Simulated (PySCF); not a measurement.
Isomerisation enthalpies of C4H8O

**Experimental background.**

CRC Handbook of Chemistry and Physics lists, for the gas at 298.15 K: enthalpy of formation of `CCC(C)=O` (2-butanone) -238.5 kJ/mol; enthalpy of formation of `CC(C)C=O` (isobutyraldehyde) -215.7 kJ/mol; enthalpy of formation of `CCCC=O` (butanal) -204.8 kJ/mol; enthalpy of formation of `C=COCC` (ethyl vinyl ether) -140.8 kJ/mol.

How close the calculation comes is told at the end.

Differences of these values give the isomerisation enthalpies. Geometries: PBE0-D3(BJ)/def2-TZVP; runs in PySCF, gas phase, with a dispersion term only where the level names one. Total electronic energies (Eh):

```
  SMILES  PBE0-D3(BJ)/def2-TZVP
CCC(C)=O             -232.28926
CC(C)C=O             -232.27758
  CCCC=O             -232.27745
  C=COCC             -232.25177
```

Geometry of `CCC(C)=O` (Å):
```
atom  x, y, z in Å
C1    -1.902   -0.030   -0.205
C2    -0.443    0.235   -0.508
C3     0.498   -0.184    0.598
C4     1.969   -0.056    0.301
O5     0.096   -0.607    1.654
H6    -2.535    0.302   -1.030
H7    -2.079   -1.094   -0.038
H8    -2.210    0.493    0.701
H9    -0.264    1.303   -0.691
H10   -0.123   -0.265   -1.430
H11    2.198    0.914   -0.148
H12    2.547   -0.195    1.213
H13    2.257   -0.821   -0.425
```

Geometry of `CC(C)C=O` (Å):
```
atom  x, y, z in Å
C1     1.3621   -0.4280    0.0811
C2     0.0418    0.2136   -0.3342
C3    -1.1348   -0.7252   -0.0852
C4    -0.1639    1.4755    0.4577
O5    -0.2809    2.5779    0.0002
H6     1.5147   -1.3642   -0.4596
H7     1.3662   -0.6591    1.1502
H8     2.2094    0.2280   -0.1278
H9     0.0776    0.4985   -1.3886
H10   -0.9886   -1.6653   -0.6208
H11   -2.0763   -0.2851   -0.4196
H12   -1.2286   -0.9616    0.9787
H13   -0.2047    1.3143    1.5609
```

Geometry of `CCCC=O` (Å):
```
atom  x, y, z in Å
C1    -1.6482    0.0820    0.7951
C2    -0.2803   -0.4950    0.4766
C3     0.5461    0.4252   -0.3981
C4     1.9099   -0.0888   -0.7417
O5     2.3611   -1.1391   -0.3744
H6    -2.2258   -0.5949    1.4278
H7    -1.5638    1.0367    1.3218
H8    -2.2271    0.2590   -0.1157
H9    -0.3832   -1.4624   -0.0227
H10    0.2707   -0.6973    1.3991
H11    0.6862    1.4093    0.0720
H12    0.0373    0.6461   -1.3472
H13    2.5147    0.5873   -1.3866
```

Geometry of `C=COCC` (Å):
```
atom  x, y, z in Å
C1     2.0547   -0.2006   -0.8204
C2     1.5485   -0.4955    0.3740
O3     0.2851   -0.3389    0.8020
C4    -0.6394    0.1989   -0.1245
C5    -1.9863    0.2729    0.5443
H6     3.1032   -0.3913   -1.0006
H7     1.4745    0.2234   -1.6280
H8     2.1615   -0.9193    1.1625
H9    -0.2982    1.1926   -0.4411
H10   -0.6726   -0.4408   -1.0154
H11   -2.7248    0.6836   -0.1470
H12   -1.9452    0.9142    1.4264
H13   -2.3184   -0.7194    0.8545
```

Zero-point and thermal terms are left out, so the computed numbers are electronic energies.

**Comparison with experiment**

Relative to `CCC(C)=O`, the lowest by measurement, in kJ/mol (measured: enthalpies at 298.15 K; computed: electronic energies):

| SMILES | measured | PBE0-D3(BJ)/def2-TZVP |
| --- | --- | --- |
| CCC(C)=O | 0.0 | 0.0 |
| CC(C)C=O | 22.8 | 30.7 |
| CCCC=O | 33.7 | 31.0 |
| C=COCC | 97.7 | 98.4 |

Measured values: -238.5 kJ/mol (298.15 K; CRC Handbook of Chemistry and Physics) for the first row; the others come from the same table. Mean unsigned miss over the other isomers: PBE0-D3(BJ)/def2-TZVP 3.8 kJ/mol. One conformer stands for `CCC(C)=O`, `CC(C)C=O`, `CCCC=O` and `C=COCC`, not necessarily the lowest, while the measurement averages over conformers. Where a level misses, the cause wasn't examined.

Cost: 4 timed runs behind this (PBE0-D3(BJ)/def2-TZVP geometry optimisation; inputs of 13 atoms) needed 22 s to 11 min of wall time each, on 1 to 2 threads of various AMD EPYC and Intel Xeon processors. The hosts were shared, so the times are rough.
